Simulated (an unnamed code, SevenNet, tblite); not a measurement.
# How well does each level of theory give the c axis length of 1T (CdI2-type) HfS₂?

Reference value: 5.83 Å (measured, temperature not stated, zero-point anharmonic expansion removed (computed with revB86b-DF2); no thermal correction; as tabulated in Björkman (2014), arXiv:1406.2436).

### Question
What do GFN2-xTB, SevenNet-0, LDA, PBE, PBE-D3(BJ), PBEsol-D3(BJ), LC-ωPBE give, and how far is each from the reference?

### Answer

```csv
level (code),value (Å),difference (%)
GFN2-xTB (tblite),4.974,-14.7
SevenNet-0,6.494,+11.4
LDA (unnamed code),5.679,-2.59
PBE (unnamed code),6.822,+17.0
PBE-D3(BJ) (unnamed code),5.768,-1.06
PBEsol-D3(BJ) (unnamed code),5.577,-4.34
LC-ωPBE (unnamed code),6.397,+9.73
```

Leaving aside GFN2-xTB (doubt noted below): The reference's temperature isn't stated, so close values are not ranked against it. Off by more than 1.75 %, or 2.45 % on the side where a correction would as a rule narrow the miss (bounds picked here): PBE (+17.0 %), SevenNet-0 (+11.4 %), LC-ωPBE (+9.73 %), PBEsol-D3(BJ) (-4.34 %), LDA (-2.59 %).

The measured value is corrected for zero-point expansion but not for thermal expansion, which still enters the comparison.  Density-functional levels without +SOC have no spin–orbit coupling. GFN2-xTB: the cell has another shape than the first-principles one, perhaps another minimum in the same group. SevenNet-0: the potential was trained on PBE data without a dispersion term, and like PBE it gives a long c axis. GFN2-xTB: the method was fitted mainly to molecules. GFN2-xTB: the run uses a supercell at the zone centre in place of a k mesh. LDA: LDA has no dispersion term either, though it tends to give short spacings of layers, chains or molecules. PBE: for a layered or molecular solid the relaxed cell lies over 5 % above the published volume, where the minimum can be shallow. PBE, LC-ωPBE: the cell comes from a level without a dispersion term, which matters for the spacing of layers, chains or molecules. Cutoffs and k meshes differ between the levels. The unnamed code's density-functional and Hartree–Fock values are scalar-relativistic unless marked +SOC, with PAW data made under PBE.

Machine-learned potentials (SevenNet-0) are trained on DFT data: a solid inside that data is no test of them.

Differences are worked out from the printed values.

The unnamed code is a program for electronic structure.
